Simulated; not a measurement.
## Grey tin (α-Sn): properties by level of theory

Reference values: lattice constant a 6.477 Å (measured, static lattice: zero-point anharmonic expansion removed; as tabulated in Mejia-Rodriguez and Trickey (2018), arXiv:1807.09216); bulk modulus 42.8 GPa (measured, 0 K value with the zero-point phonon effect removed; as tabulated in Mejia-Rodriguez and Trickey (2018), arXiv:1807.09216); band gap 0 eV (measured, temperature not stated, not corrected to a static lattice; as tabulated in Das et al. (2018), arXiv:1807.05623).

```
level (code)                   lattice parameter a (Å)  bulk modulus (GPa)  band gap (eV)
-----------------------------  -----------------------  ------------------  -------------
r²SCAN                                  6.566                   …           0.00
r²SCAN+SOC                              6.564                42.4           0.00
B3LYP (VWN-RPA form)                        …                   …           0.00
```

**Question.** Fill in the missing entries.

**Answer.** 
- r²SCAN, bulk modulus (GPa): 42.9
- B3LYP (VWN-RPA form), lattice parameter a (Å): 6.674
- B3LYP (VWN-RPA form), bulk modulus (GPa): 36.4

Differences from the reference values (errors of the level alone only where the reference is corrected to a static lattice):

```json
[
 {"level": "r²SCAN", "lattice constant a (%)": "+1.37", "bulk modulus (%)": "+0.2"},
 {"level": "r²SCAN+SOC", "lattice constant a (%)": "+1.34", "bulk modulus (%)": "-0.9"},
 {"level": "B3LYP (VWN-RPA form)", "lattice constant a (%)": "+3.04", "bulk modulus (%)": "-15.0"}
]
```

Nearest: lattice constant a, r²SCAN+SOC or r²SCAN; bulk modulus, not ranked (one source).

Computed values are for a static lattice. Spin–orbit coupling is included only where a level's name says +SOC; with heavier elements it mostly lowers gaps and can invert bands. A gap of zero means that the bands touch or overlap; how far they overlap is not shown.  B3LYP (VWN-RPA form): the run warned that the count of filled bands differs between k points. Band gaps are at the measured cell; lattice parameters and bulk moduli are from equation-of-state fits at each level. Cutoffs and k meshes differ between the levels. The program's density-functional and Hartree–Fock values are scalar-relativistic unless marked +SOC, with PAW data made under PBE.

The program's density-functional and Hartree–Fock values are scalar-relativistic unless marked +SOC, with PAW data made under PBE.

Differences are worked out from the printed values.

Static lattice: no zero-point or thermal effects.
